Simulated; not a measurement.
RuS2 in space group Pa-3 (No. 205; Ru on 4a, S on 8c), r²SCAN (plane waves, PAW), all energies at zero smearing, with the estimated change up to a 700 eV cutoff added, with one set of potentials and settings (totals compare only within such a set). Cell of 12 atoms (4 Ru, 8 S): -30817.806 eV.

| element | reference phase | E (eV/atom) |
|---|---|---|
| Ru | P6_3/mmc, 2 atoms in the cell | -5890.7039 |
| S | P2/c, 32 atoms in the cell | -905.8156 |

Formation energy per atom, worked out: (-30817.806 − 4×(-5890.7039) − 8×(-905.8156))/12 = -0.705 eV/atom (-68 kJ per mol of atoms), at 0 K, without zero-point energy or fitted corrections.

Measured, for comparison: ΔH_f (eV/atom) -0.71 [room temperature; 298 K; as given in Amanda Wang, Ryan Kingsbury, Matthew McDermott et al., Scientific Reports (2021), doi:10.1038/s41598-021-94550-5] against -0.71. The calculation is for a static lattice.

The cell was relaxed with r²SCAN under the symmetry of its start. The run is not spin-polarised. The references are the lowest solids computed at this level, not always the standard phases.

Potentials: the later of the program's two PAW sets.
